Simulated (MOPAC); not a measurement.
# C2H2Cl2 (cis-1,2-Dichloroethene) at PM6-DH+

What is the adiabatic ionisation energy of C2H2Cl2 (cis-1,2-Dichloroethene) at PM6-DH+? 

The calculation is run with MOPAC 23.2.5.

10 further runs of the same task are left out: 10 set aside as unsound or not needed.

**What was measured.**

CRC Handbook of Chemistry and Physics quotes, for the gas at 298.15 K: heat of formation 1.1 kcal/mol.

The results are compared with them further down.

## Step 1: The system as given

C2H2Cl2 has 6 atoms, charge 0, and is taken as a singlet. As SMILES, `Cl/C=C\Cl`. All atoms were displaced at random from a relaxed shape. The run starts from this shape.

Bond lengths: Cl1–C2 1.701 Å, C2–C3 1.319 Å, C3–Cl4 1.738 Å, C2–H5 1.096 Å, C3–H6 1.099 Å. Angles: Cl1–C2–C3 124.8°, C2–C3–Cl4 123.0°, Cl1–C2–H5 114.0°, C3–C2–H5 121.1°, C2–C3–H6 122.4°, Cl4–C3–H6 114.5°.

## Step 2: A geometry optimisation at PM6-DH+

Contents of input.mop:

```
PM6-DH+ DISP CYCLES=300 GNORM=0.01 MULLIK PRECISE AUX(PRECISION=9) THREADS=1
C2H2Cl2

Cl 0.693961 1 -1.874456 1 -0.453326 1
C 0.639201 1 -0.227305 1 -0.032706 1
C -0.467243 1 0.471444 1 0.133156 1
Cl -2.052154 1 -0.182167 1 -0.150399 1
H 1.623998 1 0.222904 1 0.135828 1
H -0.455336 1 1.539228 1 0.392952 1
```

Command:

```sh
$ mopac input.mop
```

input.out:

```text
MOPAC v23.2.5
PM6-DH+ CALCULATION RESULTS

 *  PM6-DH+    - CORRECT DISPERSION AND HYDROGEN BOND TERMS USING PM6-DH+
 *  PRECISE    - TIGHTER CRITERIA TO BE USED
 *  THREADS=1  - MULTI-THREADING NOT USED
 *  CYCLES=    - DO A MAXIMUM OF 300 STEPS
 *  GNORM      - EXIT WHEN GRADIENT NORM DROPS BELOW 0.010
 *  AUX        - OUTPUT AUXILIARY INFORMATION
 *  DISP       - PRINT DISPERSION AND HYDROGEN BOND ENERGIES
 *  MULLIK     - THE MULLIKEN ANALYSIS TO BE PERFORMED
PM6-DH+ DISP CYCLES=300 GNORM=0.01 MULLIK PRECISE AUX(PRECISION=9) THREADS=1
 C2H2Cl2

   ATOM   CHEMICAL          X               Y               Z
  NUMBER   SYMBOL      (ANGSTROMS)     (ANGSTROMS)     (ANGSTROMS)

     1      Cl          0.69396100  *  -1.87445600  *  -0.45332600  *
     2       C          0.63920100  *  -0.22730500  *  -0.03270600  *
     3       C         -0.46724300  *   0.47144400  *   0.13315600  *
     4      Cl         -2.05215400  *  -0.18216700  *  -0.15039900  *
     5       H          1.62399800  *   0.22290400  *   0.13582800  *
     6       H         -0.45533600  *   1.53922800  *   0.39295200  *

          CARTESIAN COORDINATES

    NO.       ATOM           X           Y           Z

     1        Cl          0.6940     -1.8745     -0.4533
     2         C          0.6392     -0.2273     -0.0327
     3         C         -0.4672      0.4714      0.1332
     4        Cl         -2.0522     -0.1822     -0.1504
     5         H          1.6240      0.2229      0.1358
     6         H         -0.4553      1.5392      0.3930

 "Third-Generation Hydrogen-Bonding Corrections for Semiempirical QM Methods and Force Fields"

           Empirical Formula: C2 H2 Cl2  =     6 atoms

      MOLECULAR POINT GROUP   :   C2v

      RHF CALCULATION, NO. OF DOUBLY OCCUPIED LEVELS = 12

          Geometry optimization using EF

          DIAGONAL MATRIX USED AS START HESSIAN

 CYCLE:     1 TIME:   0.016 TIME LEFT:  2.00D  GRAD.:   100.631 HEAT:  1.462977
 CYCLE:     2 TIME:   0.020 TIME LEFT:  2.00D  GRAD.:    29.393 HEAT:  1.146097
 CYCLE:     3 TIME:   0.004 TIME LEFT:  2.00D  GRAD.:    16.447 HEAT: 0.9012946
 CYCLE:     4 TIME:   0.008 TIME LEFT:  2.00D  GRAD.:     7.362 HEAT: 0.7948002
 CYCLE:     5 TIME:   0.004 TIME LEFT:  2.00D  GRAD.:     5.244 HEAT: 0.7593802
 CYCLE:     6 TIME:   0.000 TIME LEFT:  2.00D  GRAD.:     7.994 HEAT: 0.7332742
 CYCLE:     7 TIME:   0.008 TIME LEFT:  2.00D  GRAD.:     6.939 HEAT: 0.7070252
 CYCLE:     8 TIME:   0.004 TIME LEFT:  2.00D  GRAD.:     2.901 HEAT: 0.6919985
 CYCLE:     9 TIME:   0.004 TIME LEFT:  2.00D  GRAD.:     1.780 HEAT: 0.6846539
 CYCLE:    10 TIME:   0.004 TIME LEFT:  2.00D  GRAD.:     2.278 HEAT: 0.6802591
 CYCLE:    11 TIME:   0.000 TIME LEFT:  2.00D  GRAD.:     2.997 HEAT: 0.6733285
 CYCLE:    12 TIME:   0.004 TIME LEFT:  2.00D  GRAD.:     1.973 HEAT: 0.6658262
 CYCLE:    13 TIME:   0.004 TIME LEFT:  2.00D  GRAD.:     0.801 HEAT: 0.6643117
 CYCLE:    14 TIME:   0.004 TIME LEFT:  2.00D  GRAD.:     0.131 HEAT: 0.6640580
 CYCLE:    15 TIME:   0.004 TIME LEFT:  2.00D  GRAD.:     0.077 HEAT: 0.6640465
 CYCLE:    16 TIME:   0.004 TIME LEFT:  2.00D  GRAD.:     0.071 HEAT: 0.6640378
 CYCLE:    17 TIME:   0.004 TIME LEFT:  2.00D  GRAD.:     0.014 HEAT: 0.6640355
 CYCLE:    18 TIME:   0.004 TIME LEFT:  2.00D  GRAD.:     0.007 HEAT: 0.6640352

     GRADIENT =  0.00710 IS LESS THAN CUTOFF =  0.01000

 -------------------------------------------------------------------------------
 PM6-DH+ DISP CYCLES=300 GNORM=0.01 MULLIK PRECISE AUX(PRECISION=9) THREADS=1
 C2H2Cl2

     GEOMETRY OPTIMISED USING EIGENVECTOR FOLLOWING (EF).
     SCF FIELD WAS ACHIEVED

                              PM6-DH+ CALCULATION

          FINAL HEAT OF FORMATION =          0.66404 KCAL/MOL =       2.77832 KJ/MOL

          TOTAL ENERGY            =     -17999.45315 KCAL/MOL = ELECTRONIC ENERGY + CORE-CORE REPULSION
          ENERGY OF ATOMS         =      18000.36664 KCAL/MOL
                              SUM =          0.91349 KCAL/MOL
          DISPERSION ENERGY       =         -0.24945 KCAL/MOL
                              SUM =          0.66404 KCAL/MOL = FINAL HEAT OF FORMATION

          TOTAL ENERGY            =       -780.53016 EV
          ELECTRONIC ENERGY       =      -2071.76154 EV
          CORE-CORE REPULSION     =       1291.23138 EV
          COSMO AREA              =        109.43 SQUARE ANGSTROMS
          COSMO VOLUME            =         96.00 CUBIC ANGSTROMS

          GRADIENT NORM           =          0.00710          =       0.00290 PER ATOM
          IONIZATION POTENTIAL    =          9.886584 EV
          HOMO LUMO ENERGIES (EV) =         -9.887 -0.045
          NO. OF FILLED LEVELS    =         12
          MOLECULAR WEIGHT        =         96.9438         POINT GROUP:  C2v

          MOLECULAR DIMENSIONS (Angstroms)

            Atom       Atom       Distance
            H     5   Cl     4     3.70386
            H     6   Cl     1     3.63474
            H     6    H     5     0.00017

          SCF CALCULATIONS        =         22

          WALL-CLOCK TIME         =      0.109 SECONDS
          COMPUTATION TIME        =      0.083 SECONDS

   ATOM   CHEMICAL          X               Y               Z
  NUMBER   SYMBOL      (ANGSTROMS)     (ANGSTROMS)     (ANGSTROMS)

     1      Cl          0.66218287  *  -1.86954210  *  -0.45761293  *
     2       C          0.65278789  *  -0.21260556  *  -0.01502803  *
     3       C         -0.47267908  *   0.48687315  *   0.11475656  *
     4      Cl         -2.02124278  *  -0.20185198  *  -0.14795499  *
     5       H          1.64842847  *   0.20435712  *   0.14712491  *
     6       H         -0.50276220  *   1.54137380  *   0.39507578  *

                             CARTESIAN COORDINATES

   1   Cl        0.662182867    -1.869542099    -0.457612929
   2    C        0.652787892    -0.212605563    -0.015028035
   3    C       -0.472679075     0.486873155     0.114756558
   4   Cl       -2.021242781    -0.201851982    -0.147954989
   5    H        1.648428472     0.204357120     0.147124909
   6    H       -0.502762196     1.541373803     0.395075775

           Empirical Formula: C2 H2 Cl2  =     6 atoms

      MOLECULAR POINT GROUP   :   C2v

                  EIGENVALUES
 -28.83810 -26.58124 -25.18525 -20.74212 -17.51615 -15.94723 -13.71088 -13.67253
 -11.77593 -11.18957 -11.04777  -9.88658  -0.04453   0.38137   1.07961   4.34413
   4.75107   4.93964  86.97348  87.02622  87.05945  87.52257  87.60107  87.71231
  87.74517  88.11041  88.54290  88.58834

              NET ATOMIC CHARGES AND DIPOLE CONTRIBUTIONS

  ATOM NO.   TYPE          CHARGE      No. of ELECS.   s-Pop       p-Pop       d-Pop
    1         Cl          -0.045755        7.0458     1.98856     5.05049     0.00670
    2          C          -0.139113        4.1391     1.12807     3.01104
    3          C          -0.139113        4.1391     1.12807     3.01104
    4         Cl          -0.045752        7.0458     1.98856     5.05049     0.00670
    5          H           0.184867        0.8151     0.81513
    6          H           0.184867        0.8151     0.81513
 DIPOLE           X         Y         Z       TOTAL
 POINT-CHG.     1.196     1.822     0.548     2.247
 HYBRID        -0.163    -0.249    -0.075     0.307
 SUM            1.032     1.573     0.473     1.940

          ATOMIC ORBITAL ELECTRON POPULATIONS

     Atom    s        px        py        pz      x^2-y^2     xz        z^2       yz        xy
    1 Cl   1.98856   1.99076   1.16608   1.89366   0.00262   0.00014   0.00095   0.00143   0.00156
    2  C   1.12807   1.06085   0.90932   1.04087
    3  C   1.12807   0.90288   1.05894   1.04922
    4 Cl   1.98856   1.26334   1.85500   1.93215   0.00210   0.00097   0.00107   0.00023   0.00233
    5  H   0.81513
    6  H   0.81513

           MULLIKEN POPULATION ANALYSIS

        MULLIKEN POPULATIONS AND CHARGES

      NO.  ATOM   POPULATION      CHARGE
        1   Cl     6.885878      0.114122
        2    C     4.339890     -0.339890
        3    C     4.339891     -0.339891
        4   Cl     6.885876      0.114124
        5    H     0.774233      0.225767
        6    H     0.774232      0.225768

 *                    *
 * JOB ENDED NORMALLY *
 *                    *

 TOTAL JOB TIME:             0.11 SECONDS

 == MOPAC DONE ==
```

Run time: 0.16 s. Hardware: 1 thread of AMD EPYC 7R13 (Zen 3), shared host.

Steps, from the record of the run:

| step | energy from the first frame kept (eV) | largest force (eV/Å) |
| --- | --- | --- |
| 0 | 0.0000 | 3.2734 |
| 1 | -0.0137 | 0.9108 |
| 2 | -0.0244 | 0.4651 |
| 3 | -0.0290 | 0.1822 |
| 4 | -0.0305 | 0.1450 |
| 5 | -0.0316 | 0.2470 |
| 6 | -0.0328 | 0.2099 |
| 7 | -0.0334 | 0.0864 |
| 8 | -0.0338 | 0.0450 |
| 9 | -0.0339 | 0.0558 |
| 10 | -0.0342 | 0.0876 |
| 11 | -0.0346 | 0.0614 |
| 12 | -0.0346 | 0.0244 |
| 13 | -0.0346 | 0.0036 |
| 14 | -0.0346 | 0.0020 |
| 15 | -0.0346 | 0.0022 |
| 16 | -0.0346 | 0.0004 |
| 17 | -0.0346 | 0.0001 |

After the run. Bond lengths: Cl1–C2 1.715 Å, C2–C3 1.331 Å, C3–Cl4 1.715 Å, C2–H5 1.092 Å, C3–H6 1.092 Å. Angles: Cl1–C2–C3 122.5°, C2–C3–Cl4 122.5°, Cl1–C2–H5 113.7°, C3–C2–H5 123.8°, C2–C3–H6 123.8°, Cl4–C3–H6 113.7°.

## Step 3: The doublet cation: a geometry optimisation at PM6-DH+

Contents of calc.mop:

```
PM6-DH+ DISP CHARGE=1 CYCLES=300 DOUBLET UHF GNORM=0.05 AUX(PRECISION=6) T=10M THREADS=1
C2H2Cl2

Cl 0.662183 1 -1.869542 1 -0.457613 1
C 0.652788 1 -0.212606 1 -0.015028 1
C -0.472679 1 0.486873 1 0.114757 1
Cl -2.021243 1 -0.201852 1 -0.147955 1
H 1.648428 1 0.204357 1 0.147125 1
H -0.502762 1 1.541374 1 0.395076 1
```

Command:

```sh
$ mopac calc.mop
```

calc.out:

```text
MOPAC v23.2.5
PM6-DH+ CALCULATION RESULTS

 *  PM6-DH+    - CORRECT DISPERSION AND HYDROGEN BOND TERMS USING PM6-DH+
 *  DOUBLET    - SPIN STATE DEFINED AS A DOUBLET
 *  UHF        - UNRESTRICTED HARTREE-FOCK CALCULATION
 *
 *
 *
 *                 CHARGE ON SYSTEM = +1
 *
 *
 *
 *  THREADS=1  - MULTI-THREADING NOT USED
 *  CYCLES=    - DO A MAXIMUM OF 300 STEPS
 *  GNORM      - EXIT WHEN GRADIENT NORM DROPS BELOW 0.050
 *  AUX        - OUTPUT AUXILIARY INFORMATION
 *  DISP       - PRINT DISPERSION AND HYDROGEN BOND ENERGIES
PM6-DH+ DISP CHARGE=1 CYCLES=300 DOUBLET UHF GNORM=0.05 AUX(PRECISION=6) T=10M THREADS=1
 C2H2Cl2

   ATOM   CHEMICAL          X               Y               Z
  NUMBER   SYMBOL      (ANGSTROMS)     (ANGSTROMS)     (ANGSTROMS)

     1      Cl          0.66218300  *  -1.86954200  *  -0.45761300  *
     2       C          0.65278800  *  -0.21260600  *  -0.01502800  *
     3       C         -0.47267900  *   0.48687300  *   0.11475700  *
     4      Cl         -2.02124300  *  -0.20185200  *  -0.14795500  *
     5       H          1.64842800  *   0.20435700  *   0.14712500  *
     6       H         -0.50276200  *   1.54137400  *   0.39507600  *

          CARTESIAN COORDINATES

    NO.       ATOM           X           Y           Z

     1        Cl          0.6622     -1.8695     -0.4576
     2         C          0.6528     -0.2126     -0.0150
     3         C         -0.4727      0.4869      0.1148
     4        Cl         -2.0212     -0.2019     -0.1480
     5         H          1.6484      0.2044      0.1471
     6         H         -0.5028      1.5414      0.3951

 "Third-Generation Hydrogen-Bonding Corrections for Semiempirical QM Methods and Force Fields"

           Empirical Formula: C2 H2 Cl2  =     6 atoms

      MOLECULAR POINT GROUP   :   C2v

 DOUBLET STATE CALCULATION

          UHF CALCULATION, NO. OF ALPHA ELECTRONS =   12
                           NO. OF BETA  ELECTRONS =   11

          Geometry optimization using EF

          DIAGONAL MATRIX USED AS START HESSIAN

 CYCLE:     1 TIME:   0.016 TIME LEFT: 10.00M  GRAD.:   160.300 HEAT:  222.3376
 CYCLE:     2 TIME:   0.008 TIME LEFT: 10.00M  GRAD.:    57.694 HEAT:  216.5299
 CYCLE:     3 TIME:   0.008 TIME LEFT: 10.00M  GRAD.:    17.984 HEAT:  215.6913
 CYCLE:     4 TIME:   0.004 TIME LEFT: 10.00M  GRAD.:    15.748 HEAT:  215.6128
 CYCLE:     5 TIME:   0.004 TIME LEFT: 10.00M  GRAD.:     5.088 HEAT:  215.5279
 CYCLE:     6 TIME:   0.004 TIME LEFT: 10.00M  GRAD.:     5.205 HEAT:  215.4970
 CYCLE:     7 TIME:   0.004 TIME LEFT: 10.00M  GRAD.:     6.936 HEAT:  215.4393
 CYCLE:     8 TIME:   0.008 TIME LEFT: 10.00M  GRAD.:     4.584 HEAT:  215.4052
 CYCLE:     9 TIME:   0.004 TIME LEFT: 10.00M  GRAD.:     2.667 HEAT:  215.3907
 CYCLE:    10 TIME:   0.004 TIME LEFT: 10.00M  GRAD.:     2.664 HEAT:  215.3799
 CYCLE:    11 TIME:   0.004 TIME LEFT: 10.00M  GRAD.:     1.966 HEAT:  215.3669
 CYCLE:    12 TIME:   0.004 TIME LEFT: 10.00M  GRAD.:     1.181 HEAT:  215.3636
 CYCLE:    13 TIME:   0.004 TIME LEFT: 10.00M  GRAD.:     0.813 HEAT:  215.3615
 CYCLE:    14 TIME:   0.004 TIME LEFT: 10.00M  GRAD.:     0.583 HEAT:  215.3609
 CYCLE:    15 TIME:   0.004 TIME LEFT: 10.00M  GRAD.:     0.218 HEAT:  215.3606
 CYCLE:    16 TIME:   0.004 TIME LEFT: 10.00M  GRAD.:     0.103 HEAT:  215.3605
 CYCLE:    17 TIME:   0.004 TIME LEFT: 10.00M  GRAD.:     0.070 HEAT:  215.3605
 CYCLE:    18 TIME:   0.004 TIME LEFT: 10.00M  GRAD.:     0.027 HEAT:  215.3605

     GRADIENT =  0.02667 IS LESS THAN CUTOFF =  0.05000

 -------------------------------------------------------------------------------
 PM6-DH+ DISP CHARGE=1 CYCLES=300 DOUBLET UHF GNORM=0.05 AUX(PRECISION=6) T=10M THREADS=1
 C2H2Cl2

     GEOMETRY OPTIMISED USING EIGENVECTOR FOLLOWING (EF).
     SCF FIELD WAS ACHIEVED

                              PM6-DH+ CALCULATION

          FINAL HEAT OF FORMATION =        215.36051 KCAL/MOL =     901.06838 KJ/MOL

          TOTAL ENERGY            =     -17784.74122 KCAL/MOL = ELECTRONIC ENERGY + CORE-CORE REPULSION
          ENERGY OF ATOMS         =      18000.36664 KCAL/MOL
                              SUM =        215.62542 KCAL/MOL
          DISPERSION ENERGY       =         -0.26491 KCAL/MOL
                              SUM =        215.36051 KCAL/MOL = FINAL HEAT OF FORMATION

          TOTAL ENERGY            =       -771.21937 EV
          ELECTRONIC ENERGY       =      -2069.48482 EV
          CORE-CORE REPULSION     =       1298.26545 EV
          COSMO AREA              =        109.64 SQUARE ANGSTROMS
          COSMO VOLUME            =         95.75 CUBIC ANGSTROMS

          GRADIENT NORM           =          0.02667          =       0.01089 PER ATOM
          IONIZATION POTENTIAL    =         15.627589 EV
          ALPHA SOMO LUMO (EV)    =        -15.628 -6.716
          BETA  SOMO LUMO (EV)    =        -16.507 -8.655
          NO. OF ALPHA ELECTRONS  =         12
          NO. OF BETA  ELECTRONS  =         11
          MOLECULAR WEIGHT        =         96.9438         POINT GROUP:  C2v

          MOLECULAR DIMENSIONS (Angstroms)

            Atom       Atom       Distance
            H     5   Cl     4     3.67490
            H     6   Cl     1     3.60424
            H     5    H     6     0.00018

          SCF CALCULATIONS        =         21

          WALL-CLOCK TIME         =      0.105 SECONDS
          COMPUTATION TIME        =      0.081 SECONDS

   ATOM   CHEMICAL          X               Y               Z
  NUMBER   SYMBOL      (ANGSTROMS)     (ANGSTROMS)     (ANGSTROMS)

     1      Cl          0.70103317  *  -1.85419963  *  -0.45154552  *
     2       C          0.64833905  *  -0.28175650  *  -0.03378831  *
     3       C         -0.53527699  *   0.45366482  *   0.10280021  *
     4      Cl         -2.02330224  *  -0.16097575  *  -0.13718358  *
     5       H          1.61831398  *   0.23729262  *   0.15418340  *
     6       H         -0.45939845  *   1.52836390  *   0.39418637  *

                             CARTESIAN COORDINATES

   1   Cl        0.701033168    -1.854199627    -0.451545524
   2    C        0.648339050    -0.281756496    -0.033788314
   3    C       -0.535276994     0.453664816     0.102800210
   4   Cl       -2.023302241    -0.160975753    -0.137183584
   5    H        1.618313982     0.237292617     0.154183402
   6    H       -0.459398447     1.528363898     0.394186365

           Empirical Formula: C2 H2 Cl2  =     6 atoms

      MOLECULAR POINT GROUP   :   C2v

          ALPHA EIGENVALUES
 -35.00854 -32.58144 -30.41113 -26.44334 -23.39312 -22.09653 -20.20421 -19.89175
 -18.14260 -16.83810 -16.70119 -15.62759  -6.71555  -5.26812  -4.85909  -2.54172
  -0.99602  -0.75364  75.66128  75.79087  75.88182  76.20763  76.22357  76.32753
  76.38943  76.88697  77.16209  77.27174

           BETA EIGENVALUES
 -34.63117 -31.72336 -29.40962 -25.96806 -23.20896 -21.85835 -19.76345 -19.05459
 -17.19801 -16.65545 -16.50748  -8.65467  -5.66442  -4.98598  -4.60979  -2.48664
  -0.94208  -0.71279  75.86937  75.93054  76.01857  76.54361  76.59598  76.64595
  76.65174  76.93489  77.43707  77.46001

              NET ATOMIC CHARGES AND DIPOLE CONTRIBUTIONS

  ATOM NO.   TYPE          CHARGE      No. of ELECS.   s-Pop       p-Pop       d-Pop
    1         Cl           0.355479        6.6445     1.98731     4.64887     0.00835
    2          C          -0.097594        4.0976     1.17254     2.92506
    3          C          -0.097737        4.0977     1.17251     2.92522
    4         Cl           0.355595        6.6444     1.98730     4.64876     0.00835
    5          H           0.242132        0.7579     0.75787
    6          H           0.242124        0.7579     0.75788
 DIPOLE           X         Y         Z       TOTAL
 POINT-CHG.     1.234     1.881     0.566     2.320
 HYBRID        -0.189    -0.287    -0.086     0.354
 SUM            1.045     1.594     0.479     1.965

          ATOMIC ORBITAL ELECTRON POPULATIONS

     Atom    s        px        py        pz      x^2-y^2     xz        z^2       yz        xy
    1 Cl   1.98731   1.98115   1.05869   1.60903   0.00326   0.00017   0.00114   0.00182   0.00195
    2  C   1.17254   1.08968   0.97479   0.86059
    3  C   1.17251   0.95026   1.10694   0.86802
    4 Cl   1.98730   1.16905   1.82775   1.65196   0.00274   0.00129   0.00128   0.00024   0.00279
    5  H   0.75787
    6  H   0.75788

                    (SZ)    =    0.500000
                    (S**2)  =    0.760885

          ATOMIC ORBITAL SPIN POPULATIONS

    Atom   Total    s     px     py     pz   x^2-y^2  xz     z^2    yz     xy
         Atomic
    1 Cl  0.2615  0.002  0.001  0.016  0.243 -0.000  0.000  0.000  0.000 -0.000
    2  C  0.2472  0.003  0.005  0.017  0.222
    3  C  0.2472  0.003  0.000  0.021  0.223
    4 Cl  0.2615  0.002 -0.001  0.017  0.243  0.000  0.000  0.000  0.000  0.000
    5  H -0.0086 -0.009
    6  H -0.0086 -0.009

 *                    *
 * JOB ENDED NORMALLY *
 *                    *

 TOTAL JOB TIME:             0.11 SECONDS

 == MOPAC DONE ==
```

Wall time 0.14 s (1 thread of AMD EPYC 7R13 (Zen 3), shared host).

The path in brief:

| step | energy from the first frame kept (eV) | largest force (eV/Å) |
| --- | --- | --- |
| 0 | 0.0000 | 4.4961 |
| 1 | -0.2518 | 1.7941 |
| 2 | -0.2882 | 0.4116 |
| 3 | -0.2916 | 0.4873 |
| 4 | -0.2953 | 0.1321 |
| 5 | -0.2966 | 0.1231 |
| 6 | -0.2991 | 0.2000 |
| 7 | -0.3006 | 0.1331 |
| 8 | -0.3012 | 0.0719 |
| 9 | -0.3017 | 0.0688 |
| 10 | -0.3023 | 0.0643 |
| 11 | -0.3024 | 0.0332 |
| 12 | -0.3025 | 0.0191 |
| 13 | -0.3025 | 0.0158 |
| 14 | -0.3026 | 0.0053 |
| 15 | -0.3026 | 0.0023 |
| 16 | -0.3026 | 0.0017 |
| 17 | -0.3026 | 0.0006 |

After the run. Bond lengths: Cl1–C2 1.628 Å, C2–C3 1.400 Å, C3–Cl4 1.628 Å, C2–H5 1.116 Å, C3–H6 1.116 Å. Angles: Cl1–C2–C3 124.0°, C2–C3–Cl4 124.1°, Cl1–C2–H5 117.7°, C3–C2–H5 118.3°, C2–C3–H6 118.3°, Cl4–C3–H6 117.7°.

## Step 4: Results

Level: PM6-DH+.

| quantity | value |
| --- | --- |
| run 1, PM6-DH+: total energy at the end | -28.68395 Eh |
| run 1, PM6-DH+: dipole moment | 1.94 D |
| run 1, PM6-DH+: HOMO energy | -9.89 eV |
| run 1, PM6-DH+: LUMO energy | -0.04 eV |
| run 1, PM6-DH+: HOMO–LUMO gap | 9.84 eV |
| run 1, PM6-DH+: dispersion energy | -1.04 kJ/mol |
| run 1, PM6-DH+: heat of formation | 0.7 kcal/mol |
| doublet cation: total energy at the end | -28.34179 Eh |
| doublet cation: HOMO energy (over α and β) | -15.63 eV |
| doublet cation: LUMO energy (over α and β) | -8.65 eV |
| doublet cation: dispersion energy | -1.11 kJ/mol |
| doublet cation: heat of formation | 215.4 kcal/mol |
| doublet cation: ⟨S²⟩ | 0.761 |
| adiabatic ionisation energy (to the doublet cation, no zero-point term) | 9.310 eV |

The adiabatic ionisation energy (to the doublet cation, no zero-point term) is 9.31 eV (898 kJ/mol). The optimisation (run 1, PM6-DH+) took 17 steps and changed the energy by -0.035 eV. The measured heat of formation at 298 K is 1.1 kcal/mol (CRC Handbook of Chemistry and Physics); the method is off by -0.4 kcal/mol. The optimisation (doublet cation) took 17 steps and changed the energy by -0.303 eV.
